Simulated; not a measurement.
For rock-salt YN, PBE-D4 (PAW) gives:

```
Quantity                     Value
------------------  --------------
lattice constant a         4.869 Å
formation enthalpy  -1.876 eV/atom
```

Question: What does HSE06 (PAW) give for the same quantities?

Answer: 
- lattice constant a: 4.882 Å (rises by 0.3 %)
- formation enthalpy: -1.836 eV/atom (moves by +0.040 eV/atom)

For comparison: lattice constant a 4.877 Å (measured, temperature not stated, no zero-point or thermal correction; as tabulated in Soto et al. (2007), arXiv:cond-mat/0703568); formation enthalpy -1.55 eV/atom (measured, 298 K, no zero-point or thermal correction; as tabulated in Friedrich and Curtarolo (2024), arXiv:2310.18187).

Changes are worked out from the printed values.

Unless a cell is named, each level is at its own relaxed cell (PBE-D4 14.43, HSE06 14.54 Å³/atom).

Caveats: YN itself has a gap in HSE06, but its formation enthalpy also rests on hcp yttrium, a metal, where hybrids are sensitive to the k mesh and can open a false gap. A second code gives formation enthalpies about 0.08 eV per N atom lower. The program's density-functional and Hartree–Fock values are scalar-relativistic unless marked +SOC, with PAW data made under PBE.
